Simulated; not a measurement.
Results of PBEsol (plane waves, PAW) for zinc-blende CuBr.

Run with plane-wave cutoff 520 eV, 10×10×10 k mesh, Fermi–Dirac smearing 0.01 eV, no spin polarisation, scalar-relativistic PAW data made under PBE.

Results at a series of volumes:

```
V (Å³/atom)  E − E_lowest (meV/atom)  P (GPa)
-----------  -----------------------  -------
20.460                         15.41     4.01
20.895                          6.60     2.51
21.331                          1.61     1.19
21.766                          0.00     0.02
22.201                          1.38    -1.02
22.637                          5.41    -1.93
23.072                         11.77    -2.74
```

**Question.** Estimate the bulk modulus from the pressures at 21.331 and 22.201 Å³/atom, and compare it with a fit to all energies.

**Answer.** B = −V dP/dV. Between V = 21.331 and 22.201 Å³/atom, dP/dV = (-1.02 − (1.19))/(22.201 − 21.331) = -2.54 GPa per Å³/atom; at the midpoint 21.766 Å³/atom this gives B ≈ 55.3 GPa. The third-order Birch–Murnaghan fit gives V0 = 21.774 Å³/atom, B0 = 54.9 GPa, B′ = 5.1, which lies within 1 % of that estimate.

Measured, for comparison: bulk modulus 36.6 GPa (temperature not stated, no zero-point or thermal correction; as tabulated in Gopakumar et al. (2017), arXiv:1612.07068); equilibrium volume per atom 22.86 Å³/atom (low temperature, extrapolated to low temperature; as tabulated in arXiv:1206.3780). Computed (rounded) less measured: bulk modulus +50 %, equilibrium volume per atom -4.8 %.

Static lattice: no zero-point or thermal effects.

The program is a quantum-chemistry and plane-wave code.
